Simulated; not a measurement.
# BSiN (singlet): from Hartree-Fock to the top rungs, cc-pVDZ

How much of the correlation energy of BSiN (singlet) does each wave-function method recover here?

Program: an electronic-structure code, Gaussian basis. Level of theory: cc-pVDZ, core rule «outside noble gas», up to 7 orbitals frozen. These are calculated values, not measurements.

The runs, in order: UHF; CCSD(T) on RHF; BCCD(T) on RHF; CISD; CCSDT(Q) on RHF.

31 further runs of the same task are left out: 6 for a known fault of the program, 11 that didn't finish, 14 set aside as unsound or not needed. Runs told in other sessions of the task aren't counted.

## 1. The geometry

The geometry is a PBE0/def2-TZVP stationary point (not a proven minimum) of the parent state, kept for this charge and spin.

3 atoms, charge 0, spin multiplicity 1.

Atoms are counted from 1 here; the program's logs count them from 0.

Bond lengths: B1–N2 1.274 Å, N2–Si3 1.674 Å. Angles: B1–N2–Si3 180.0°.

In the tables R marks a restricted determinant and U an unrestricted one; energies count from the table's Hartree-Fock row.

## 2. UHF

Contents of in.yaml:

```yaml
crystal:
  periodic: [false, false, false]
  atoms:
    - {symbol: B, position_ang: [0.000000, 0.000000, -1.407767]}
    - {symbol: N, position_ang: [0.000000, 0.000000, -0.133267]}
    - {symbol: Si, position_ang: [0.000000, 0.000000, 1.541033]}
basis:
  gaussian: {orbitals: cc-pVDZ}
magnetization: {spin_polarized: true, initial_magnetization: 0}
hamiltonian: {xc: hf}
output: {orbitals: {seedname: orbitals}}
```

The run is started by

```sh
$ dft run in.yaml --threads 1 --pin off --events-out ev --progress --plain --max-ram 2393MiB
```

Standard output:

```text
Functional definition: HF
  name "HF"
  cite "Fock, Z. Phys. 61, 126 (1930) doi:10.1007/BF01340294"
  parent pbe
  exchange = exact_x
  correlation = 0
454 factors; integrals over basis functions are off by at most 1.2e-3 eV
mean field evaluation 1: about -10009.0577 eV, gradient 2.9e1 eV
mean field evaluation 2: about -10009.1176 eV, gradient 2.9e1 eV
mean field evaluation 4: about -10013.4352 eV, gradient 2.2e0 eV
mean field evaluation 8: about -10013.4866 eV, gradient 7.7e-2 eV
mean field evaluation 16: about -10013.4867 eV, gradient 4.4e-6 eV
mean field evaluation 32: about -10013.4844 eV, gradient 6.5e-2 eV
mean field evaluation 64: about -10012.4751 eV, gradient 4.6e0 eV
mean field evaluation 96: about -10009.0621 eV, gradient 2.5e1 eV
mean field evaluation 128: about -10012.9596 eV, gradient 2.7e0 eV
mean field -10013.48670057 eV, -367.9888488609 hartree, gradient 4.4e-6 eV, S^2 0.000000; 2 other end points of the search recorded, 0 dependent functions left out
reference -10013.48670057 eV, -367.9888488609 hartree; 13, 13 occupied and 33, 33 virtual orbitals, 454 factors
Total energy: -10013.48670057 eV, -367.9888488609 hartree
```

Run time: 1.5 s. Hardware: 1 thread of Intel Xeon Platinum 8259CL at 2.50GHz, shared host.

From the report: ⟨S²⟩ of the determinant 0.000 (pure singlet: 0.00).

The unrestricted search falls back on the restricted solution.

## 3. CCSD(T) on RHF

Changes to in.yaml since step 2:

```diff
@@ -8,4 +8,4 @@
   gaussian: {orbitals: cc-pVDZ}
-magnetization: {spin_polarized: true, initial_magnetization: 0}
-hamiltonian: {xc: hf}
-output: {orbitals: {seedname: orbitals}}
+magnetization: {spin_polarized: false}
+correlation: {method: ccsd_t, electrons: outside_noble_gas}
+output: {forces: true}
```

Launched as before.

Standard output:

```text
Functional definition: HF
  name "HF"
  cite "Fock, Z. Phys. 61, 126 (1930) doi:10.1007/BF01340294"
  parent pbe
  exchange = exact_x
  correlation = 0
454 factors; integrals over basis functions are off by at most 1.2e-3 eV
mean field evaluation 1: about -10009.1079 eV, gradient 4.1e1 eV
mean field evaluation 2: about -10009.1107 eV, gradient 4.1e1 eV
mean field evaluation 4: about -10013.4430 eV, gradient 3.1e0 eV
mean field evaluation 8: about -10013.4867 eV, gradient 5.5e-5 eV
mean field evaluation 16: about -10013.4828 eV, gradient 9.6e-2 eV
mean field -10013.48670057 eV, -367.9888488609 hartree, gradient 1.3e-6 eV, S^2 0.000000; 0 other end points of the search recorded, 0 dependent functions left out
7 core orbitals not correlated: weight in the atoms' cores, before any rotation towards them, 1.000 or more for the frozen orbitals, at most 0.000 for the correlated occupied ones
reference -10013.48670057 eV, -367.9888488609 hartree; 6, 6 occupied and 33, 33 virtual orbitals, 454 factors
second order -7.98017822 eV of doubles, -0.00000000 eV of singles
cycle   1  -8.12084060 eV  change   -1.4e-1 eV  update   1.2e-1
cycle   2  -8.48468283 eV  change   -3.6e-1 eV  update   4.7e-2
cycle   3  -8.63975441 eV  change   -1.6e-1 eV  update   2.9e-2
cycle   4  -8.63169457 eV  change    8.1e-3 eV  update   7.1e-3
cycle   5  -8.63339698 eV  change   -1.7e-3 eV  update   3.2e-3
cycle   6  -8.63412107 eV  change   -7.2e-4 eV  update   9.4e-4
cycle   7  -8.63382026 eV  change    3.0e-4 eV  update   4.4e-4
cycle   8  -8.63373675 eV  change    8.4e-5 eV  update   1.6e-4
cycle   9  -8.63376712 eV  change   -3.0e-5 eV  update   5.4e-5
cycle  10  -8.63375017 eV  change    1.7e-5 eV  update   1.9e-5
cycle  11  -8.63375149 eV  change   -1.3e-6 eV  update   7.6e-6
cycle  12  -8.63375474 eV  change   -3.2e-6 eV  update   2.8e-6
perturbative correction -0.43877071 eV, -0.0161245263 hartree
the calculation of the forces begins
Total energy: -10022.55922602 eV, -368.3222580218 hartree
Atom 0 at     0.000000     0.000000    -1.407767 Å, force     0.000000    -0.000000    -6.936208 eV/Å
Atom 1 at     0.000000     0.000000    -0.133267 Å, force    -0.000000    -0.000000     9.232827 eV/Å
Atom 2 at     0.000000     0.000000     1.541033 Å, force    -0.000000     0.000000    -2.296619 eV/Å
Dipole moment:     0.000000    -0.000000     1.284168 e Å
```

Wall time 1.8 s (1 thread of Intel Xeon Platinum 8259CL at 2.50GHz, shared host).

From the report: correlation -9.0725 eV; T1 0.024; largest double amplitude 0.08.

## 4. BCCD(T) on RHF

Changes to in.yaml since step 3:

```diff
@@ -9,3 +9,2 @@
 magnetization: {spin_polarized: false}
-correlation: {method: ccsd_t, electrons: outside_noble_gas}
-output: {forces: true}
+correlation: {method: bccd_t, electrons: outside_noble_gas}
```

Same command.

Standard output:

```text
Functional definition: HF
  name "HF"
  cite "Fock, Z. Phys. 61, 126 (1930) doi:10.1007/BF01340294"
  parent pbe
  exchange = exact_x
  correlation = 0
454 factors; integrals over basis functions are off by at most 1.2e-3 eV
mean field evaluation 1: about -10009.1079 eV, gradient 4.1e1 eV
mean field evaluation 2: about -10009.1107 eV, gradient 4.1e1 eV
mean field evaluation 4: about -10013.4430 eV, gradient 3.1e0 eV
mean field evaluation 8: about -10013.4867 eV, gradient 5.5e-5 eV
mean field evaluation 16: about -10013.4828 eV, gradient 9.6e-2 eV
mean field -10013.48670057 eV, -367.9888488609 hartree, gradient 1.3e-6 eV, S^2 0.000000; 0 other end points of the search recorded, 0 dependent functions left out
7 core orbitals not correlated: weight in the atoms' cores, before any rotation towards them, 1.000 or more for the frozen orbitals, at most 0.000 for the correlated occupied ones
reference -10013.48670057 eV, -367.9888488609 hartree; 6, 6 occupied and 33, 33 virtual orbitals, 454 factors
second order -7.98017822 eV of doubles, -0.00000000 eV of singles
cycle   1  -8.11827548 eV  change   -1.4e-1 eV  update   1.2e-1
cycle   2  -8.44842816 eV  change   -3.3e-1 eV  update   5.4e-2
cycle   3  -8.60915496 eV  change   -1.6e-1 eV  update   3.1e-2
cycle   4  -8.60289485 eV  change    6.3e-3 eV  update   9.0e-3
cycle   5  -8.60049679 eV  change    2.4e-3 eV  update   3.2e-3
cycle   6  -8.60113421 eV  change   -6.4e-4 eV  update   1.1e-3
cycle   7  -8.60096354 eV  change    1.7e-4 eV  update   4.1e-4
cycle   8  -8.60072162 eV  change    2.4e-4 eV  update   1.2e-4
cycle   9  -8.60070462 eV  change    1.7e-5 eV  update   5.0e-5
cycle  10  -8.60071801 eV  change   -1.3e-5 eV  update   2.0e-5
cycle  11  -8.60070997 eV  change    8.0e-6 eV  update   1.0e-5
perturbative correction -0.47672692 eV, -0.0175193911 hartree
Total energy: -10022.56413746 eV, -368.3224385135 hartree
```

Run time: 0.99 s. Hardware: 1 thread of Intel Xeon Platinum 8259CL at 2.50GHz, shared host.

From the report: correlation -9.0774 eV; largest double amplitude 0.08.

## 5. CISD

Changes to in.yaml since step 4:

```diff
@@ -8,3 +8,2 @@
   gaussian: {orbitals: cc-pVDZ}
-magnetization: {spin_polarized: false}
-correlation: {method: bccd_t, electrons: outside_noble_gas}
+correlation: {active_space: {ras: {orbitals: [6, 0, 33], electrons: 12, max_holes: 2, max_particles: 2}, fixed_orbitals: true}}
```

The command is unchanged.

Standard output:

```text
Functional definition: HF
  name "HF"
  cite "Fock, Z. Phys. 61, 126 (1930) doi:10.1007/BF01340294"
  parent pbe
  exchange = exact_x
  correlation = 0
454 factors; integrals over basis functions are off by at most 1.2e-3 eV
mean field evaluation 1: about -10009.1079 eV, gradient 4.1e1 eV
mean field evaluation 2: about -10009.1107 eV, gradient 4.1e1 eV
mean field evaluation 4: about -10013.4430 eV, gradient 3.1e0 eV
mean field evaluation 8: about -10013.4867 eV, gradient 5.5e-5 eV
mean field -10013.48670057 eV, -367.9888488609 hartree, gradient 1.3e-6 eV, S^2 0.000000; 0 other end points of the search recorded, 0 dependent functions left out
reference -10013.48670057 eV, -367.9888488609 hartree; 13, 13 occupied and 33, 33 virtual orbitals, 454 factors
state -10021.19536890 eV, -368.2721371969 hartree
Total energy: -10021.19536890 eV, -368.2721371969 hartree
```

It took 1.7 s on 1 thread of Intel Xeon Platinum 8259CL at 2.50GHz, shared host.

From the report: 15,103 determinants.

## 6. CCSDT(Q) on RHF

Changes to in.yaml since step 5:

```diff
@@ -8,2 +8,3 @@
   gaussian: {orbitals: cc-pVDZ}
-correlation: {active_space: {ras: {orbitals: [6, 0, 33], electrons: 12, max_holes: 2, max_particles: 2}, fixed_orbitals: true}}
+magnetization: {spin_polarized: false}
+correlation: {method: ccsdt_q, electrons: outside_noble_gas}
```

Launched as before.

Standard output:

```text
Functional definition: HF
  name "HF"
  cite "Fock, Z. Phys. 61, 126 (1930) doi:10.1007/BF01340294"
  parent pbe
  exchange = exact_x
  correlation = 0
846 factors; integrals over basis functions are off by at most 2.6e-7 eV
mean field evaluation 1: about -10009.1078 eV, gradient 4.1e1 eV
mean field evaluation 2: about -10009.1106 eV, gradient 4.1e1 eV
mean field evaluation 4: about -10013.4431 eV, gradient 3.1e0 eV
mean field evaluation 8: about -10013.4868 eV, gradient 5.5e-5 eV
mean field evaluation 16: about -10013.4827 eV, gradient 9.5e-2 eV
mean field -10013.48676764 eV, -367.9888513258 hartree, gradient 1.3e-6 eV, S^2 0.000000; 0 other end points of the search recorded, 0 dependent functions left out
7 core orbitals not correlated: weight in the atoms' cores, before any rotation towards them, 1.000 or more for the frozen orbitals, at most 0.000 for the correlated occupied ones
reference -10013.48676764 eV, -367.9888513258 hartree; 6, 6 occupied and 33, 33 virtual orbitals, 846 factors
second order -7.98019327 eV of doubles, -0.00000000 eV of singles
cycle   1  -8.12084611 eV  change   -1.4e-1 eV  update   1.4e-1
cycle   2  -8.64785392 eV  change   -5.3e-1 eV  update   9.3e-2
cycle   3  -9.11577536 eV  change   -4.7e-1 eV  update   4.3e-2
cycle   4  -9.09836827 eV  change    1.7e-2 eV  update   1.6e-2
cycle   5  -9.08531480 eV  change    1.3e-2 eV  update   8.5e-3
cycle   6  -9.09300480 eV  change   -7.7e-3 eV  update   3.2e-3
cycle   7  -9.09661448 eV  change   -3.6e-3 eV  update   1.3e-3
cycle   8  -9.09663284 eV  change   -1.8e-5 eV  update   8.4e-4
cycle   9  -9.09561170 eV  change    1.0e-3 eV  update   2.3e-4
cycle  10  -9.09590744 eV  change   -3.0e-4 eV  update   1.1e-4
cycle  11  -9.09577749 eV  change    1.3e-4 eV  update   5.8e-5
cycle  12  -9.09579216 eV  change   -1.5e-5 eV  update   3.0e-5
cycle  13  -9.09579278 eV  change   -6.2e-7 eV  update   1.5e-5
cycle  14  -9.09579499 eV  change   -2.2e-6 eV  update   7.6e-6
cycle  15  -9.09578636 eV  change    8.6e-6 eV  update   3.9e-6
cycle  16  -9.09578785 eV  change   -1.5e-6 eV  update   1.8e-6
cycle  17  -9.09578970 eV  change   -1.8e-6 eV  update   1.1e-6
cycle  18  -9.09579033 eV  change   -6.3e-7 eV  update   5.6e-7
perturbative correction -0.04866175 eV, -0.0017882862 hartree
Total energy: -10022.63121972 eV, -368.3249037413 hartree
```

Wall time 10 s (1 thread of Intel Xeon Platinum 8259CL at 2.50GHz, shared host); peak memory 0.25 GiB.

From the report: correlation -9.1445 eV; T1 0.026; largest double amplitude 0.08.

## 7. Misses and costs

No level here is safe as a reference; RCCSDT(Q) serves as a yardstick only. Rows without a time are mean-field rows or come out of runs for another level: lower rungs of the coupled-cluster runs, or the Hartree-Fock search. The times of RCCSD(T) include forces.

Differences are taken before rounding.

| method | energy from the lowest RHF (meV) | from RCCSDT(Q) (meV) | time |
| --- | --- | --- | --- |
| RHF | 0.0 | +9144.5 |  |
| RMP2 | -7980.2 | +1164.3 |  |
| CISD | -7708.7 | +1435.9 | 1.7 s |
| RCCSD | -8633.8 | +510.8 |  |
| RCCSD(T) | -9072.5 | +72.0 | 1.8 s |
| BCCD(T) | -9077.4 | +67.1 | 0.99 s |
| RCCSDT | -9095.9 | +48.7 |  |
| RCCSDT(Q) | -9144.5 | 0 | 10 s |

## 8. Results

```
                     quantity        value
RCCSDT(Q) from the RHF energy   -9.1445 eV
          RMP2 from RCCSDT(Q)  +1164.3 meV
         RCCSD from RCCSDT(Q)   +510.8 meV
      RCCSD(T) from RCCSDT(Q)    +72.0 meV
                T1 diagnostic        0.024
```

RCCSD(T) misses by +72.0 meV, 0.8 % of the correlation energy. Warnings: large T1 diagnostic.
